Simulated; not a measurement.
# BH2+ (singlet): B2PLYP, RKS PBE0, RPA-PBE over a scan of the distance B1–H2, cc-pVQZ

Aim: run BH2+ (singlet) with these functionals over a scan of the distance B1–H2, and hold them against the top wave-function level at the same points.

The runs use an electronic-structure code, Gaussian basis; cc-pVQZ, all electrons in the functionals, frozen cores in the correlation of double hybrids and RPA.

To be run: B2PLYP, RKS PBE0, RPA-PBE, at 0.961 Å; 1.070 Å; 1.179 Å; 1.273 Å; 1.449 Å; 1.609 Å; 1.850 Å; 2.208 Å; 2.629 Å; 3.261 Å; 4.099 Å (not every functional at every point).

**1. What is computed**

The geometry derives from a PBE0/def2-TZVP stationary point (not a proven minimum). One bond is set to the value named and the two fragments are kept rigid.

3 atoms, charge 1, spin multiplicity 1.

Atoms are counted from 1 here; the program's logs count them from 0.

Bond lengths: B1–H2 1.179 Å, B1–H3 1.179 Å. Angles: H2–B1–H3 180.0°.

As a file:

```xyz
3
BH2
B     0.0000    0.0000    0.0000
H     0.0000    0.0000   -1.1792
H     0.0000    0.0000    1.1792
```

No dispersion term is added.

The geometry shown and the zero of energy belong to the point 1.179 Å. The yardstick, FCI, and other wave-function levels (R restricted, U unrestricted, valence and pair active spaces) come from earlier runs.

**2. B2PLYP, 0.961 Å**

File in.yaml:

```yaml
crystal:
  periodic: [false, false, false]
  atoms:
    - {symbol: B, position_ang: [0.000000, 0.000000, -0.072727]}
    - {symbol: H, position_ang: [0.000000, 0.000000, -1.033727]}
    - {symbol: H, position_ang: [0.000000, 0.000000, 1.106454]}
basis:
  gaussian: {orbitals: cc-pVQZ}
total_charge: 1
hamiltonian: {xc: {name: B2PLYP}}
correlation: {electrons: outside_noble_gas}
```

Command:

```sh
dft run in.yaml --threads 2 --pin off --events-out ev --progress --plain --max-ram 24576MiB --backend cuda --devices 0, --max-vram 18GiB
```

What it wrote, cut to the lines that bear on the results:

```text
Functional definition: B2PLYP
  name "B2PLYP"
  cite "Grimme, J. Chem. Phys. 124, 034108 (2006) doi:10.1063/1.2148954"
  cite "Becke, Phys. Rev. A 38, 3098 (1988) doi:10.1103/PhysRevA.38.3098"
  cite "Lee, Yang & Parr, Phys. Rev. B 37, 785 (1988) doi:10.1103/PhysRevB.37.785"
[...]
669 factors; integrals over basis functions are off by at most 1.1e-3 eV
[...]
mean field -695.37839122 eV, -25.5546845330 hartree, gradient 8.7e-6 eV, S^2 0.000000; 0 other end points of the search recorded, 0 dependent functions left out
1 core orbitals not correlated: weight in the atoms' cores, before any rotation towards them, 1.000 or more for the frozen orbitals, at most 0.000 for the correlated occupied ones
reference -695.37848613 eV, -25.5546880209 hartree; 2, 2 occupied and 112, 112 virtual orbitals, 669 factors
second order -2.37360210 eV of doubles, -0.00000000 eV of singles
Total energy: -696.01935870 eV, -25.5782396533 hartree
```

It took 7 s on 1 × H100 (card shared with other runs) with 2 threads of AMD EPYC 7R13, shared host; peak host memory 0.76 GiB.

**3. B2PLYP, 1.070 Å**

File in.yaml:

```yaml
crystal:
  periodic: [false, false, false]
  atoms:
    - {symbol: B, position_ang: [0.000000, 0.000000, -0.036394]}
    - {symbol: H, position_ang: [0.000000, 0.000000, -1.106394]}
    - {symbol: H, position_ang: [0.000000, 0.000000, 1.142787]}
basis:
  gaussian: {orbitals: cc-pVQZ}
total_charge: 1
hamiltonian: {xc: {name: B2PLYP}}
correlation: {electrons: outside_noble_gas}
```

Same command.

What it wrote, cut to the lines that bear on the results:

```text
Functional definition: B2PLYP
  name "B2PLYP"
  cite "Grimme, J. Chem. Phys. 124, 034108 (2006) doi:10.1063/1.2148954"
  cite "Becke, Phys. Rev. A 38, 3098 (1988) doi:10.1103/PhysRevA.38.3098"
  cite "Lee, Yang & Parr, Phys. Rev. B 37, 785 (1988) doi:10.1103/PhysRevB.37.785"
[...]
669 factors; integrals over basis functions are off by at most 1.2e-3 eV
[...]
mean field -696.08085112 eV, -25.5804994581 hartree, gradient 8.6e-6 eV, S^2 0.000000; 0 other end points of the search recorded, 0 dependent functions left out
1 core orbitals not correlated: weight in the atoms' cores, before any rotation towards them, 1.000 or more for the frozen orbitals, at most 0.000 for the correlated occupied ones
reference -696.08094916 eV, -25.5805030609 hartree; 2, 2 occupied and 112, 112 virtual orbitals, 669 factors
second order -2.38156194 eV of doubles, -0.00000000 eV of singles
Total energy: -696.72397088 eV, -25.6041336735 hartree
```

It took 6.5 s on 1 × H100 (card shared with other runs) with 2 threads of AMD EPYC 7R13, shared host; peak host memory 0.76 GiB.

**4. B2PLYP, 1.179 Å**

File in.yaml:

```yaml
crystal:
  periodic: [false, false, false]
  atoms:
    - {symbol: B, position_ang: [0.000000, 0.000000, 0.000000]}
    - {symbol: H, position_ang: [0.000000, 0.000000, -1.179181]}
    - {symbol: H, position_ang: [0.000000, 0.000000, 1.179181]}
basis:
  gaussian: {orbitals: cc-pVQZ}
total_charge: 1
hamiltonian: {xc: {name: B2PLYP}}
correlation: {electrons: outside_noble_gas}
```

Launched as before.

What it wrote, cut to the lines that bear on the results:

```text
Functional definition: B2PLYP
  name "B2PLYP"
  cite "Grimme, J. Chem. Phys. 124, 034108 (2006) doi:10.1063/1.2148954"
  cite "Becke, Phys. Rev. A 38, 3098 (1988) doi:10.1103/PhysRevA.38.3098"
  cite "Lee, Yang & Parr, Phys. Rev. B 37, 785 (1988) doi:10.1103/PhysRevB.37.785"
[...]
669 factors; integrals over basis functions are off by at most 1.3e-3 eV
[...]
mean field -696.23687710 eV, -25.5862333070 hartree, gradient 7.0e-6 eV, S^2 0.000000; 0 other end points of the search recorded, 0 dependent functions left out
1 core orbitals not correlated: weight in the atoms' cores, before any rotation towards them, 1.000 or more for the frozen orbitals, at most 0.000 for the correlated occupied ones
reference -696.23697721 eV, -25.5862369861 hartree; 2, 2 occupied and 112, 112 virtual orbitals, 669 factors
second order -2.40004859 eV of doubles, -0.00000000 eV of singles
Total energy: -696.88499033 eV, -25.6100510290 hartree
```

Wall time 9 s (1 × H100 (card shared with other runs) with 2 threads of AMD EPYC 7R13, shared host); peak host memory 0.76 GiB.

**5. B2PLYP, 1.273 Å**

File in.yaml:

```yaml
crystal:
  periodic: [false, false, false]
  atoms:
    - {symbol: B, position_ang: [0.000000, 0.000000, 0.031273]}
    - {symbol: H, position_ang: [0.000000, 0.000000, -1.241727]}
    - {symbol: H, position_ang: [0.000000, 0.000000, 1.210454]}
basis:
  gaussian: {orbitals: cc-pVQZ}
total_charge: 1
hamiltonian: {xc: {name: B2PLYP}}
correlation: {electrons: outside_noble_gas}
```

Launched as before.

What it wrote, cut to the lines that bear on the results:

```text
Functional definition: B2PLYP
  name "B2PLYP"
  cite "Grimme, J. Chem. Phys. 124, 034108 (2006) doi:10.1063/1.2148954"
  cite "Becke, Phys. Rev. A 38, 3098 (1988) doi:10.1103/PhysRevA.38.3098"
  cite "Lee, Yang & Parr, Phys. Rev. B 37, 785 (1988) doi:10.1103/PhysRevB.37.785"
[...]
671 factors; integrals over basis functions are off by at most 1.3e-3 eV
[...]
mean field -696.10736567 eV, -25.5814738500 hartree, gradient 1.3e-6 eV, S^2 0.000000; 0 other end points of the search recorded, 0 dependent functions left out
1 core orbitals not correlated: weight in the atoms' cores, before any rotation towards them, 1.000 or more for the frozen orbitals, at most 0.000 for the correlated occupied ones
reference -696.10746754 eV, -25.5814775935 hartree; 2, 2 occupied and 112, 112 virtual orbitals, 671 factors
second order -2.42407866 eV of doubles, -0.00000000 eV of singles
Total energy: -696.76196878 eV, -25.6055300704 hartree
```

Run time: 6.5 s. Hardware: 1 × H100 (card shared with other runs) with 2 threads of AMD EPYC 7R13, shared host; peak host memory 0.76 GiB.

From 1.179 Å: +2.8 kcal/mol.

**6. B2PLYP, 1.449 Å**

File in.yaml:

```yaml
crystal:
  periodic: [false, false, false]
  atoms:
    - {symbol: B, position_ang: [0.000000, 0.000000, 0.089940]}
    - {symbol: H, position_ang: [0.000000, 0.000000, -1.359060]}
    - {symbol: H, position_ang: [0.000000, 0.000000, 1.269121]}
basis:
  gaussian: {orbitals: cc-pVQZ}
total_charge: 1
hamiltonian: {xc: {name: B2PLYP}}
correlation: {electrons: outside_noble_gas}
```

The command is unchanged.

What it wrote, cut to the lines that bear on the results:

```text
Functional definition: B2PLYP
  name "B2PLYP"
  cite "Grimme, J. Chem. Phys. 124, 034108 (2006) doi:10.1063/1.2148954"
  cite "Becke, Phys. Rev. A 38, 3098 (1988) doi:10.1103/PhysRevA.38.3098"
  cite "Lee, Yang & Parr, Phys. Rev. B 37, 785 (1988) doi:10.1103/PhysRevB.37.785"
[...]
674 factors; integrals over basis functions are off by at most 1.2e-3 eV
[...]
mean field -695.51434620 eV, -25.5596807863 hartree, gradient 1.5e-6 eV, S^2 0.000000; 0 other end points of the search recorded, 0 dependent functions left out
1 core orbitals not correlated: weight in the atoms' cores, before any rotation towards them, 1.000 or more for the frozen orbitals, at most 0.000 for the correlated occupied ones
reference -695.51445115 eV, -25.5596846430 hartree; 2, 2 occupied and 112, 112 virtual orbitals, 674 factors
second order -2.48868548 eV of doubles, -0.00000000 eV of singles
Total energy: -696.18639623 eV, -25.5843781692 hartree
```

It took 9.5 s on 1 × H100 (card shared with other runs) with 2 threads of AMD EPYC 7R13, shared host; peak host memory 0.75 GiB.

From 1.179 Å: +16.1 kcal/mol.

**7. B2PLYP, 1.609 Å**

File in.yaml:

```yaml
crystal:
  periodic: [false, false, false]
  atoms:
    - {symbol: B, position_ang: [0.000000, 0.000000, 0.143273]}
    - {symbol: H, position_ang: [0.000000, 0.000000, -1.465727]}
    - {symbol: H, position_ang: [0.000000, 0.000000, 1.322454]}
basis:
  gaussian: {orbitals: cc-pVQZ}
total_charge: 1
hamiltonian: {xc: {name: B2PLYP}}
correlation: {electrons: outside_noble_gas}
```

The command is unchanged.

What it wrote, cut to the lines that bear on the results:

```text
Functional definition: B2PLYP
  name "B2PLYP"
  cite "Grimme, J. Chem. Phys. 124, 034108 (2006) doi:10.1063/1.2148954"
  cite "Becke, Phys. Rev. A 38, 3098 (1988) doi:10.1103/PhysRevA.38.3098"
  cite "Lee, Yang & Parr, Phys. Rev. B 37, 785 (1988) doi:10.1103/PhysRevB.37.785"
[...]
676 factors; integrals over basis functions are off by at most 9.8e-4 eV
[...]
mean field -694.80108475 eV, -25.5334689115 hartree, gradient 2.3e-6 eV, S^2 0.000000; 0 other end points of the search recorded, 0 dependent functions left out
1 core orbitals not correlated: weight in the atoms' cores, before any rotation towards them, 1.000 or more for the frozen orbitals, at most 0.000 for the correlated occupied ones
reference -694.80119313 eV, -25.5334728943 hartree; 2, 2 occupied and 112, 112 virtual orbitals, 676 factors
second order -2.56906111 eV of doubles, -0.00000000 eV of singles
Total energy: -695.49483963 eV, -25.5589639330 hartree
```

Wall time 8 s (1 × H100 (card shared with other runs) with 2 threads of AMD EPYC 7R13, shared host); peak host memory 0.76 GiB.

From 1.179 Å: +32.1 kcal/mol.

**8. B2PLYP, 1.850 Å**

File in.yaml:

```yaml
crystal:
  periodic: [false, false, false]
  atoms:
    - {symbol: B, position_ang: [0.000000, 0.000000, 0.223606]}
    - {symbol: H, position_ang: [0.000000, 0.000000, -1.626394]}
    - {symbol: H, position_ang: [0.000000, 0.000000, 1.402787]}
basis:
  gaussian: {orbitals: cc-pVQZ}
total_charge: 1
magnetization: {spin_polarized: true, initial_magnetization: 0}
hamiltonian: {xc: {name: B2PLYP}}
correlation: {electrons: outside_noble_gas}
```

The command is unchanged.

What it wrote, cut to the lines that bear on the results:

```text
Functional definition: B2PLYP
  name "B2PLYP"
  cite "Grimme, J. Chem. Phys. 124, 034108 (2006) doi:10.1063/1.2148954"
  cite "Becke, Phys. Rev. A 38, 3098 (1988) doi:10.1103/PhysRevA.38.3098"
  cite "Lee, Yang & Parr, Phys. Rev. B 37, 785 (1988) doi:10.1103/PhysRevB.37.785"
[...]
672 factors; integrals over basis functions are off by at most 1.2e-3 eV
[...]
mean field -693.68349053 eV, -25.4923980815 hartree, gradient 3.7e-6 eV, S^2 0.000000; 2 other end points of the search recorded, 0 dependent functions left out
1 core orbitals not correlated: weight in the atoms' cores, before any rotation towards them, 1.000 or more for the frozen orbitals, at most 0.000 for the correlated occupied ones
reference -693.68360339 eV, -25.4924022288 hartree; 2, 2 occupied and 112, 112 virtual orbitals, 672 factors
second order -2.72901168 eV of doubles, -0.00000000 eV of singles
Total energy: -694.42043654 eV, -25.5194803477 hartree
```

It took 9.5 s on 1 × H100 (card shared with other runs) with 2 threads of AMD EPYC 7R13, shared host; peak host memory 0.76 GiB.

From the report: ⟨S²⟩ of the determinant 0.000 (pure singlet: 0.00).

From 1.179 Å: +56.8 kcal/mol.

**9. B2PLYP, 2.208 Å**

File in.yaml:

```yaml
crystal:
  periodic: [false, false, false]
  atoms:
    - {symbol: B, position_ang: [0.000000, 0.000000, 0.342940]}
    - {symbol: H, position_ang: [0.000000, 0.000000, -1.865060]}
    - {symbol: H, position_ang: [0.000000, 0.000000, 1.522121]}
basis:
  gaussian: {orbitals: cc-pVQZ}
total_charge: 1
magnetization: {spin_polarized: true, initial_magnetization: 0}
hamiltonian: {xc: {name: B2PLYP}}
correlation: {electrons: outside_noble_gas}
```

Launched as before.

What it wrote, cut to the lines that bear on the results:

```text
Functional definition: B2PLYP
  name "B2PLYP"
  cite "Grimme, J. Chem. Phys. 124, 034108 (2006) doi:10.1063/1.2148954"
  cite "Becke, Phys. Rev. A 38, 3098 (1988) doi:10.1103/PhysRevA.38.3098"
  cite "Lee, Yang & Parr, Phys. Rev. B 37, 785 (1988) doi:10.1103/PhysRevB.37.785"
[...]
667 factors; integrals over basis functions are off by at most 1.0e-3 eV
[...]
mean field -692.38934315 eV, -25.4448390423 hartree, gradient 1.5e-6 eV, S^2 0.374608; 2 other end points of the search recorded, 0 dependent functions left out
1 core orbitals not correlated: weight in the atoms' cores, before any rotation towards them, 1.000 or more for the frozen orbitals, at most 0.000 for the correlated occupied ones
reference -692.38946310 eV, -25.4448434505 hartree; 2, 2 occupied and 112, 112 virtual orbitals, 667 factors
second order -2.17631425 eV of doubles, -0.00000000 eV of singles
Total energy: -692.97706795 eV, -25.4664375304 hartree
```

Run time: 13 s. Hardware: 1 × H100 (card shared with other runs) with 2 threads of AMD EPYC 7R13, shared host; peak host memory 0.77 GiB.

From the report: ⟨S²⟩ of the determinant 0.375 (pure singlet: 0.00).

From 1.179 Å: +90.1 kcal/mol.

**10. B2PLYP, 2.629 Å**

File in.yaml:

```yaml
crystal:
  periodic: [false, false, false]
  atoms:
    - {symbol: B, position_ang: [0.000000, 0.000000, 0.483273]}
    - {symbol: H, position_ang: [0.000000, 0.000000, -2.145727]}
    - {symbol: H, position_ang: [0.000000, 0.000000, 1.662454]}
basis:
  gaussian: {orbitals: cc-pVQZ}
total_charge: 1
magnetization: {spin_polarized: true, initial_magnetization: 0}
hamiltonian: {xc: {name: B2PLYP}}
correlation: {electrons: outside_noble_gas}
```

The command is unchanged.

What it wrote, cut to the lines that bear on the results:

```text
Functional definition: B2PLYP
  name "B2PLYP"
  cite "Grimme, J. Chem. Phys. 124, 034108 (2006) doi:10.1063/1.2148954"
  cite "Becke, Phys. Rev. A 38, 3098 (1988) doi:10.1103/PhysRevA.38.3098"
  cite "Lee, Yang & Parr, Phys. Rev. B 37, 785 (1988) doi:10.1103/PhysRevB.37.785"
[...]
665 factors; integrals over basis functions are off by at most 9.8e-4 eV
[...]
mean field -691.72998318 eV, -25.4206080105 hartree, gradient 6.1e-6 eV, S^2 0.733281; 3 other end points of the search recorded, 0 dependent functions left out
1 core orbitals not correlated: weight in the atoms' cores, before any rotation towards them, 1.000 or more for the frozen orbitals, at most 0.000 for the correlated occupied ones
reference -691.73010835 eV, -25.4206126105 hartree; 2, 2 occupied and 112, 112 virtual orbitals, 665 factors
second order -1.69248166 eV of doubles, -0.00000000 eV of singles
Total energy: -692.18707840 eV, -25.4374059501 hartree
```

Run time: 11 s. Hardware: 1 × H100 (card shared with other runs) with 2 threads of AMD EPYC 7R13, shared host; peak host memory 0.77 GiB.

From the report: ⟨S²⟩ of the determinant 0.733 (pure singlet: 0.00). The determinant is far from a pure spin state, so its energy mixes those of several spin states (harmless only where they are near-degenerate, as at dissociation).

From 1.179 Å: +108.3 kcal/mol.

**11. B2PLYP, 3.261 Å**

File in.yaml:

```yaml
crystal:
  periodic: [false, false, false]
  atoms:
    - {symbol: B, position_ang: [0.000000, 0.000000, 0.693940]}
    - {symbol: H, position_ang: [0.000000, 0.000000, -2.567060]}
    - {symbol: H, position_ang: [0.000000, 0.000000, 1.873121]}
basis:
  gaussian: {orbitals: cc-pVQZ}
total_charge: 1
magnetization: {spin_polarized: true, initial_magnetization: 0}
hamiltonian: {xc: {name: B2PLYP}}
correlation: {electrons: outside_noble_gas}
```

Same command.

What it wrote, cut to the lines that bear on the results:

```text
Functional definition: B2PLYP
  name "B2PLYP"
  cite "Grimme, J. Chem. Phys. 124, 034108 (2006) doi:10.1063/1.2148954"
  cite "Becke, Phys. Rev. A 38, 3098 (1988) doi:10.1103/PhysRevA.38.3098"
  cite "Lee, Yang & Parr, Phys. Rev. B 37, 785 (1988) doi:10.1103/PhysRevB.37.785"
[...]
665 factors; integrals over basis functions are off by at most 9.8e-4 eV
[...]
mean field -691.37980086 eV, -25.4077390474 hartree, gradient 2.4e-6 eV, S^2 0.922416; 4 other end points of the search recorded, 0 dependent functions left out
1 core orbitals not correlated: weight in the atoms' cores, before any rotation towards them, 1.000 or more for the frozen orbitals, at most 0.000 for the correlated occupied ones
reference -691.37993175 eV, -25.4077438577 hartree; 2, 2 occupied and 112, 112 virtual orbitals, 665 factors
second order -1.48169421 eV of doubles, -0.00000000 eV of singles
Total energy: -691.77998919 eV, -25.4224456974 hartree
```

It took 12 s on 1 × H100 (card shared with other runs) with 2 threads of AMD EPYC 7R13, shared host; peak host memory 0.77 GiB.

From the report: ⟨S²⟩ of the determinant 0.922 (pure singlet: 0.00). The determinant is far from a pure spin state, so its energy mixes those of several spin states (harmless only where they are near-degenerate, as at dissociation).

From 1.179 Å: +117.7 kcal/mol.

**12. B2PLYP, 4.099 Å**

File in.yaml:

```yaml
crystal:
  periodic: [false, false, false]
  atoms:
    - {symbol: B, position_ang: [0.000000, 0.000000, 0.973273]}
    - {symbol: H, position_ang: [0.000000, 0.000000, -3.125727]}
    - {symbol: H, position_ang: [0.000000, 0.000000, 2.152454]}
basis:
  gaussian: {orbitals: cc-pVQZ}
total_charge: 1
magnetization: {spin_polarized: true, initial_magnetization: 0}
hamiltonian: {xc: {name: B2PLYP}}
correlation: {electrons: outside_noble_gas}
```

The command is unchanged.

What it wrote, cut to the lines that bear on the results:

```text
Functional definition: B2PLYP
  name "B2PLYP"
  cite "Grimme, J. Chem. Phys. 124, 034108 (2006) doi:10.1063/1.2148954"
  cite "Becke, Phys. Rev. A 38, 3098 (1988) doi:10.1103/PhysRevA.38.3098"
  cite "Lee, Yang & Parr, Phys. Rev. B 37, 785 (1988) doi:10.1103/PhysRevB.37.785"
[...]
665 factors; integrals over basis functions are off by at most 9.8e-4 eV
[...]
mean field -691.26254101 eV, -25.4034298274 hartree, gradient 2.7e-6 eV, S^2 0.990088; 6 other end points of the search recorded, 0 dependent functions left out
1 core orbitals not correlated: weight in the atoms' cores, before any rotation towards them, 1.000 or more for the frozen orbitals, at most 0.000 for the correlated occupied ones
reference -691.26268609 eV, -25.4034351592 hartree; 2, 2 occupied and 112, 112 virtual orbitals, 665 factors
second order -1.39506663 eV of doubles, -0.00000000 eV of singles
Total energy: -691.63935408 eV, -25.4172774526 hartree
```

Wall time 7.5 s (1 × H100 (card shared with other runs) with 2 threads of AMD EPYC 7R13, shared host); peak host memory 0.77 GiB.

From the report: ⟨S²⟩ of the determinant 0.990 (pure singlet: 0.00). The determinant is far from a pure spin state, so its energy mixes those of several spin states (harmless only where they are near-degenerate, as at dissociation).

From 1.179 Å: +121.0 kcal/mol.

**13. RKS PBE0, 1.850 Å**

File in.yaml:

```yaml
crystal:
  periodic: [false, false, false]
  atoms:
    - {symbol: B, position_ang: [0.000000, 0.000000, 0.223606]}
    - {symbol: H, position_ang: [0.000000, 0.000000, -1.626394]}
    - {symbol: H, position_ang: [0.000000, 0.000000, 1.402787]}
basis:
  gaussian: {orbitals: cc-pVQZ}
total_charge: 1
hamiltonian: {xc: {name: PBE0}}
```

The command is unchanged.

What it wrote, cut to the lines that bear on the results:

```text
Functional definition: PBE0
  name "PBE0"
  cite "Adamo & Barone, J. Chem. Phys. 110, 6158 (1999) doi:10.1063/1.478522"
  cite "Perdew, Burke & Ernzerhof, Phys. Rev. Lett. 77, 3865 (1996) doi:10.1103/PhysRevLett.77.3865"
  parent pbe
[...]
297 factors; their error is unknown
[...]
mean field -693.93932995 eV, -25.5018000067 hartree, gradient 7.6e-5 eV, S^2 0.000000; 0 other end points of the search recorded, 0 dependent functions left out
reference -693.93935360 eV, -25.5018008760 hartree; 3, 3 occupied and 112, 112 virtual orbitals, 297 factors
Total energy: -693.93935360 eV, -25.5018008760 hartree
```

Run time: 12 s. Hardware: 1 × H100 (card shared with other runs) with 2 threads of AMD EPYC 7R13, shared host; peak host memory 0.77 GiB.

**14. RKS PBE0, 2.208 Å**

File in.yaml:

```yaml
crystal:
  periodic: [false, false, false]
  atoms:
    - {symbol: B, position_ang: [0.000000, 0.000000, 0.342940]}
    - {symbol: H, position_ang: [0.000000, 0.000000, -1.865060]}
    - {symbol: H, position_ang: [0.000000, 0.000000, 1.522121]}
basis:
  gaussian: {orbitals: cc-pVQZ}
total_charge: 1
hamiltonian: {xc: {name: PBE0}}
```

The command is unchanged.

What it wrote, cut to the lines that bear on the results:

```text
Functional definition: PBE0
  name "PBE0"
  cite "Adamo & Barone, J. Chem. Phys. 110, 6158 (1999) doi:10.1063/1.478522"
  cite "Perdew, Burke & Ernzerhof, Phys. Rev. Lett. 77, 3865 (1996) doi:10.1103/PhysRevLett.77.3865"
  parent pbe
[...]
297 factors; their error is unknown
[...]
mean field -692.56160309 eV, -25.4511694786 hartree, gradient 1.4e-5 eV, S^2 0.000000; 0 other end points of the search recorded, 0 dependent functions left out
reference -692.56162793 eV, -25.4511703913 hartree; 3, 3 occupied and 112, 112 virtual orbitals, 297 factors
Total energy: -692.56162793 eV, -25.4511703913 hartree
```

Wall time 14 s (1 × H100 (card shared with other runs) with 2 threads of AMD EPYC 7R13, shared host); peak host memory 0.77 GiB.

[end of part 1 of 2]
